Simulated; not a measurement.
# BH₂O (doublet): B97M-V, PBE0 over a scan of the distance O2–H4, cc-pVDZ

Aim: run BH₂O (doublet) with these functionals over a scan of the distance O2–H4, and hold them against the top wave-function level at the same points.

The runs use an electronic-structure code, Gaussian basis; cc-pVDZ, all electrons in the functionals.

To be run: B97M-V, PBE0, at 0.771 Å; 0.846 Å; 0.961 Å; 1.038 Å; 1.179 Å; 1.332 Å; 1.536 Å; 1.805 Å; 2.097 Å; 2.617 Å; 3.234 Å.

39 further runs of the same task are left out: 12 for a known fault of the program, 3 for a mislabelled method, 19 that didn't finish, 5 set aside as unsound or not needed.

### 1 The geometry

The geometry derives from a PBE0/def2-TZVP stationary point (not a proven minimum). One bond is set to the value named and the two fragments are kept rigid.

4 atoms, charge 0, spin multiplicity 2.

Atoms are counted from 1 here; the program's logs count them from 0.

Bond lengths: B1–O2 1.333 Å, B1–H3 1.201 Å, O2–H4 0.961 Å. Angles: O2–B1–H3 121.0°, B1–O2–H4 114.7°.

No dispersion term is added; B97M-V holds VV10 nonlocal correlation.

The geometry shown and the zero of energy belong to the point 0.961 Å. The yardstick, UCCSDT(Q), and other wave-function levels (R restricted, U unrestricted, valence and pair active spaces) come from earlier runs.

### 2 B97M-V, 0.771 Å

File in.yaml:

```yaml
crystal:
  periodic: [false, false, false]
  atoms:
    - {symbol: B, position_ang: [0.000000, -0.243384, 0.737096]}
    - {symbol: O, position_ang: [0.000000, 0.155776, -0.534792]}
    - {symbol: H, position_ang: [0.000000, 0.554017, 1.634743]}
    - {symbol: H, position_ang: [0.000000, -0.416218, -1.051768]}
basis:
  gaussian: {orbitals: cc-pVDZ}
magnetization: {spin_polarized: true, initial_magnetization: 1}
hamiltonian: {xc: {name: B97M-V}}
```

Launch:

```sh
$ dft run in.yaml --threads 1 --pin off --events-out ev --progress --plain --max-ram 2393MiB
```

Log, cut to the lines that bear on the results:

```text
Functional definition: B97M-V
  name "B97M-V"
  cite "Mardirossian & Head-Gordon, J. Chem. Phys. 142, 074111 (2015) doi:10.1063/1.4907719"
  cite "Becke, J. Chem. Phys. 107, 8554 (1997) doi:10.1063/1.475007"
  cite "Vydrov & Van Voorhis, J. Chem. Phys. 133, 244103 (2010) doi:10.1063/1.3521275"
  # Of w^i u^j: cxij and so on, Table III.
[...]
  gx(w, u) = cx00 + cx01*u + cx02*u^2 + (cx10 + cx11*u)*w
  gss(w, u) = css00 + css02*u^2 + css10*w + (css32*w^3 + css42*w^4)*u^2
  gos(w, u) = cos00 + cos01*u + cos03*u^3 + cos10*w + cos32*w^3*u^2
[...]
      + integral(e_c_pw_mod_opposite_spin*gos(b97_w_opposite, b97_u_opposite)) + vv10(b, c)
405 factors; their error is unknown
[...]
mean field -2752.76830529 eV, -101.1623693262 hartree, gradient 4.1e-5 eV, S^2 0.752606; 0 other end points of the search recorded, 0 dependent functions left out
reference -2752.76834243 eV, -101.1623706907 hartree; 8, 7 occupied and 30, 31 virtual orbitals, 405 factors
Total energy: -2752.76834243 eV, -101.1623706907 hartree
```

Wall time 2.6 s (1 thread of Arm Neoverse V1, shared host).

From the report: ⟨S²⟩ of the determinant 0.753 (pure doublet: 0.75).

### 3 B97M-V, 0.846 Å

File in.yaml:

```yaml
crystal:
  periodic: [false, false, false]
  atoms:
    - {symbol: B, position_ang: [0.000000, -0.241438, 0.738854]}
    - {symbol: O, position_ang: [0.000000, 0.157722, -0.533034]}
    - {symbol: H, position_ang: [0.000000, 0.555963, 1.636501]}
    - {symbol: H, position_ang: [0.000000, -0.469914, -1.100299]}
basis:
  gaussian: {orbitals: cc-pVDZ}
magnetization: {spin_polarized: true, initial_magnetization: 1}
hamiltonian: {xc: {name: B97M-V}}
```

The command is unchanged.

Log, cut to the lines that bear on the results:

```text
Functional definition: B97M-V
  name "B97M-V"
  cite "Mardirossian & Head-Gordon, J. Chem. Phys. 142, 074111 (2015) doi:10.1063/1.4907719"
  cite "Becke, J. Chem. Phys. 107, 8554 (1997) doi:10.1063/1.475007"
  cite "Vydrov & Van Voorhis, J. Chem. Phys. 133, 244103 (2010) doi:10.1063/1.3521275"
  # Of w^i u^j: cxij and so on, Table III.
[...]
  gx(w, u) = cx00 + cx01*u + cx02*u^2 + (cx10 + cx11*u)*w
[...]
  gos(w, u) = cos00 + cos01*u + cos03*u^3 + cos10*w + cos32*w^3*u^2
[...]
      + integral(e_c_pw_mod_opposite_spin*gos(b97_w_opposite, b97_u_opposite)) + vv10(b, c)
405 factors; their error is unknown
[...]
mean field -2753.85250789 eV, -101.2022130366 hartree, gradient 3.5e-5 eV, S^2 0.752631; 0 other end points of the search recorded, 0 dependent functions left out
reference -2753.85254530 eV, -101.2022144115 hartree; 8, 7 occupied and 30, 31 virtual orbitals, 405 factors
Total energy: -2753.85254530 eV, -101.2022144115 hartree
```

Run time: 2.4 s. Hardware: 1 thread of Arm Neoverse V1, shared host.

From the report: ⟨S²⟩ of the determinant 0.753 (pure doublet: 0.75).

### 4 B97M-V, 0.961 Å

File in.yaml:

```yaml
crystal:
  periodic: [false, false, false]
  atoms:
    - {symbol: B, position_ang: [0.000000, -0.238444, 0.741561]}
    - {symbol: O, position_ang: [0.000000, 0.160716, -0.530327]}
    - {symbol: H, position_ang: [0.000000, 0.558957, 1.639208]}
    - {symbol: H, position_ang: [0.000000, -0.552553, -1.174989]}
basis:
  gaussian: {orbitals: cc-pVDZ}
magnetization: {spin_polarized: true, initial_magnetization: 1}
hamiltonian: {xc: {name: B97M-V}}
```

The command is unchanged.

Log, cut to the lines that bear on the results:

```text
Functional definition: B97M-V
  name "B97M-V"
  cite "Mardirossian & Head-Gordon, J. Chem. Phys. 142, 074111 (2015) doi:10.1063/1.4907719"
  cite "Becke, J. Chem. Phys. 107, 8554 (1997) doi:10.1063/1.475007"
  cite "Vydrov & Van Voorhis, J. Chem. Phys. 133, 244103 (2010) doi:10.1063/1.3521275"
  # Of w^i u^j: cxij and so on, Table III.
[...]
  gx(w, u) = cx00 + cx01*u + cx02*u^2 + (cx10 + cx11*u)*w
[...]
  gos(w, u) = cos00 + cos01*u + cos03*u^3 + cos10*w + cos32*w^3*u^2
[...]
      + integral(e_c_pw_mod_opposite_spin*gos(b97_w_opposite, b97_u_opposite)) + vv10(b, c)
405 factors; their error is unknown
[...]
mean field -2754.32234839 eV, -101.2194793567 hartree, gradient 3.4e-5 eV, S^2 0.752671; 0 other end points of the search recorded, 0 dependent functions left out
reference -2754.32238635 eV, -101.2194807518 hartree; 8, 7 occupied and 30, 31 virtual orbitals, 405 factors
Total energy: -2754.32238635 eV, -101.2194807518 hartree
```

It took 2.3 s on 1 thread of Arm Neoverse V1, shared host.

From the report: ⟨S²⟩ of the determinant 0.753 (pure doublet: 0.75).

### 5 B97M-V, 1.038 Å

File in.yaml:

```yaml
crystal:
  periodic: [false, false, false]
  atoms:
    - {symbol: B, position_ang: [0.000000, -0.236458, 0.743356]}
    - {symbol: O, position_ang: [0.000000, 0.162702, -0.528532]}
    - {symbol: H, position_ang: [0.000000, 0.560943, 1.641003]}
    - {symbol: H, position_ang: [0.000000, -0.607375, -1.224538]}
basis:
  gaussian: {orbitals: cc-pVDZ}
magnetization: {spin_polarized: true, initial_magnetization: 1}
hamiltonian: {xc: {name: B97M-V}}
```

Same command.

Log, cut to the lines that bear on the results:

```text
Functional definition: B97M-V
  name "B97M-V"
  cite "Mardirossian & Head-Gordon, J. Chem. Phys. 142, 074111 (2015) doi:10.1063/1.4907719"
  cite "Becke, J. Chem. Phys. 107, 8554 (1997) doi:10.1063/1.475007"
  cite "Vydrov & Van Voorhis, J. Chem. Phys. 133, 244103 (2010) doi:10.1063/1.3521275"
  # Of w^i u^j: cxij and so on, Table III.
[...]
  gx(w, u) = cx00 + cx01*u + cx02*u^2 + (cx10 + cx11*u)*w
[...]
  gos(w, u) = cos00 + cos01*u + cos03*u^3 + cos10*w + cos32*w^3*u^2
[...]
      + integral(e_c_pw_mod_opposite_spin*gos(b97_w_opposite, b97_u_opposite)) + vv10(b, c)
405 factors; their error is unknown
[...]
mean field -2754.19787162 eV, -101.2149049197 hartree, gradient 4.9e-5 eV, S^2 0.752697; 0 other end points of the search recorded, 0 dependent functions left out
reference -2754.19790994 eV, -101.2149063278 hartree; 8, 7 occupied and 30, 31 virtual orbitals, 405 factors
Total energy: -2754.19790994 eV, -101.2149063278 hartree
```

Wall time 2.6 s (1 thread of Arm Neoverse V1, shared host).

From the report: ⟨S²⟩ of the determinant 0.753 (pure doublet: 0.75).

From 0.961 Å: +0.124 eV.

### 6 B97M-V, 1.179 Å

File in.yaml:

```yaml
crystal:
  periodic: [false, false, false]
  atoms:
    - {symbol: B, position_ang: [0.000000, -0.232800, 0.746662]}
    - {symbol: O, position_ang: [0.000000, 0.166360, -0.525226]}
    - {symbol: H, position_ang: [0.000000, 0.564601, 1.644309]}
    - {symbol: H, position_ang: [0.000000, -0.708323, -1.315777]}
basis:
  gaussian: {orbitals: cc-pVDZ}
magnetization: {spin_polarized: true, initial_magnetization: 1}
hamiltonian: {xc: {name: B97M-V}}
```

The command is unchanged.

Log, cut to the lines that bear on the results:

```text
Functional definition: B97M-V
  name "B97M-V"
  cite "Mardirossian & Head-Gordon, J. Chem. Phys. 142, 074111 (2015) doi:10.1063/1.4907719"
  cite "Becke, J. Chem. Phys. 107, 8554 (1997) doi:10.1063/1.475007"
  cite "Vydrov & Van Voorhis, J. Chem. Phys. 133, 244103 (2010) doi:10.1063/1.3521275"
  # Of w^i u^j: cxij and so on, Table III.
[...]
  gx(w, u) = cx00 + cx01*u + cx02*u^2 + (cx10 + cx11*u)*w
[...]
  gos(w, u) = cos00 + cos01*u + cos03*u^3 + cos10*w + cos32*w^3*u^2
[...]
      + integral(e_c_pw_mod_opposite_spin*gos(b97_w_opposite, b97_u_opposite)) + vv10(b, c)
405 factors; their error is unknown
[...]
mean field -2753.57686523 eV, -101.1920833556 hartree, gradient 2.4e-5 eV, S^2 0.752975; 0 other end points of the search recorded, 0 dependent functions left out
reference -2753.57690416 eV, -101.1920847865 hartree; 8, 7 occupied and 30, 31 virtual orbitals, 405 factors
Total energy: -2753.57690416 eV, -101.1920847865 hartree
```

Run time: 2.6 s. Hardware: 1 thread of Arm Neoverse V1, shared host.

From the report: ⟨S²⟩ of the determinant 0.753 (pure doublet: 0.75).

From 0.961 Å: +0.745 eV.

### 7 B97M-V, 1.332 Å

File in.yaml:

```yaml
crystal:
  periodic: [false, false, false]
  atoms:
    - {symbol: B, position_ang: [0.000000, -0.228831, 0.750249]}
    - {symbol: O, position_ang: [0.000000, 0.170329, -0.521639]}
    - {symbol: H, position_ang: [0.000000, 0.568570, 1.647896]}
    - {symbol: H, position_ang: [0.000000, -0.817863, -1.414780]}
basis:
  gaussian: {orbitals: cc-pVDZ}
magnetization: {spin_polarized: true, initial_magnetization: 1}
hamiltonian: {xc: {name: B97M-V}}
```

The command is unchanged.

Log, cut to the lines that bear on the results:

```text
Functional definition: B97M-V
  name "B97M-V"
  cite "Mardirossian & Head-Gordon, J. Chem. Phys. 142, 074111 (2015) doi:10.1063/1.4907719"
  cite "Becke, J. Chem. Phys. 107, 8554 (1997) doi:10.1063/1.475007"
  cite "Vydrov & Van Voorhis, J. Chem. Phys. 133, 244103 (2010) doi:10.1063/1.3521275"
  # Of w^i u^j: cxij and so on, Table III.
[...]
  gx(w, u) = cx00 + cx01*u + cx02*u^2 + (cx10 + cx11*u)*w
[...]
  gos(w, u) = cos00 + cos01*u + cos03*u^3 + cos10*w + cos32*w^3*u^2
[...]
      + integral(e_c_pw_mod_opposite_spin*gos(b97_w_opposite, b97_u_opposite)) + vv10(b, c)
405 factors; their error is unknown
[...]
mean field -2752.79608900 eV, -101.1633903585 hartree, gradient 3.1e-5 eV, S^2 0.760526; 1 other end points of the search recorded, 0 dependent functions left out
reference -2752.79612931 eV, -101.1633918399 hartree; 8, 7 occupied and 30, 31 virtual orbitals, 405 factors
Total energy: -2752.79612931 eV, -101.1633918399 hartree
```

Wall time 3.8 s (1 thread of Arm Neoverse V1, shared host).

From the report: ⟨S²⟩ of the determinant 0.761 (pure doublet: 0.75).

From 0.961 Å: +1.526 eV.

### 8 B97M-V, 1.536 Å

File in.yaml:

```yaml
crystal:
  periodic: [false, false, false]
  atoms:
    - {symbol: B, position_ang: [0.000000, -0.223539, 0.755032]}
    - {symbol: O, position_ang: [0.000000, 0.175621, -0.516856]}
    - {symbol: H, position_ang: [0.000000, 0.573862, 1.652679]}
    - {symbol: H, position_ang: [0.000000, -0.963916, -1.546784]}
basis:
  gaussian: {orbitals: cc-pVDZ}
magnetization: {spin_polarized: true, initial_magnetization: 1}
hamiltonian: {xc: {name: B97M-V}}
```

Same command.

Log, cut to the lines that bear on the results:

```text
Functional definition: B97M-V
  name "B97M-V"
  cite "Mardirossian & Head-Gordon, J. Chem. Phys. 142, 074111 (2015) doi:10.1063/1.4907719"
  cite "Becke, J. Chem. Phys. 107, 8554 (1997) doi:10.1063/1.475007"
  cite "Vydrov & Van Voorhis, J. Chem. Phys. 133, 244103 (2010) doi:10.1063/1.3521275"
  # Of w^i u^j: cxij and so on, Table III.
[...]
  gx(w, u) = cx00 + cx01*u + cx02*u^2 + (cx10 + cx11*u)*w
[...]
  gos(w, u) = cos00 + cos01*u + cos03*u^3 + cos10*w + cos32*w^3*u^2
[...]
      + integral(e_c_pw_mod_opposite_spin*gos(b97_w_opposite, b97_u_opposite)) + vv10(b, c)
405 factors; their error is unknown
[...]
mean field -2752.16089416 eV, -101.1400473789 hartree, gradient 4.4e-5 eV, S^2 0.791159; 1 other end points of the search recorded, 0 dependent functions left out
reference -2752.16093526 eV, -101.1400488891 hartree; 8, 7 occupied and 30, 31 virtual orbitals, 405 factors
Total energy: -2752.16093526 eV, -101.1400488891 hartree
```

Wall time 4.3 s (1 thread of Arm Neoverse V1, shared host).

From the report: ⟨S²⟩ of the determinant 0.791 (pure doublet: 0.75).

From 0.961 Å: +2.161 eV.

### 9 B97M-V, 1.805 Å

File in.yaml:

```yaml
crystal:
  periodic: [false, false, false]
  atoms:
    - {symbol: B, position_ang: [0.000000, -0.216561, 0.761339]}
    - {symbol: O, position_ang: [0.000000, 0.182599, -0.510549]}
    - {symbol: H, position_ang: [0.000000, 0.580840, 1.658986]}
    - {symbol: H, position_ang: [0.000000, -1.156505, -1.720849]}
basis:
  gaussian: {orbitals: cc-pVDZ}
magnetization: {spin_polarized: true, initial_magnetization: 1}
hamiltonian: {xc: {name: B97M-V}}
```

Same command.

Log, cut to the lines that bear on the results:

```text
Functional definition: B97M-V
  name "B97M-V"
  cite "Mardirossian & Head-Gordon, J. Chem. Phys. 142, 074111 (2015) doi:10.1063/1.4907719"
  cite "Becke, J. Chem. Phys. 107, 8554 (1997) doi:10.1063/1.475007"
  cite "Vydrov & Van Voorhis, J. Chem. Phys. 133, 244103 (2010) doi:10.1063/1.3521275"
  # Of w^i u^j: cxij and so on, Table III.
[...]
  gx(w, u) = cx00 + cx01*u + cx02*u^2 + (cx10 + cx11*u)*w
[...]
  gos(w, u) = cos00 + cos01*u + cos03*u^3 + cos10*w + cos32*w^3*u^2
[...]
      + integral(e_c_pw_mod_opposite_spin*gos(b97_w_opposite, b97_u_opposite)) + vv10(b, c)
405 factors; their error is unknown
[...]
mean field -2751.92194634 eV, -101.1312662083 hartree, gradient 5.3e-5 eV, S^2 0.797106; 1 other end points of the search recorded, 0 dependent functions left out
reference -2751.92198810 eV, -101.1312677431 hartree; 8, 7 occupied and 30, 31 virtual orbitals, 405 factors
Total energy: -2751.92198810 eV, -101.1312677431 hartree
```

Wall time 3.3 s (1 thread of Arm Neoverse V1, shared host).

From the report: ⟨S²⟩ of the determinant 0.797 (pure doublet: 0.75).

From 0.961 Å: +2.400 eV.

(Part 1 of 3 ends here.)
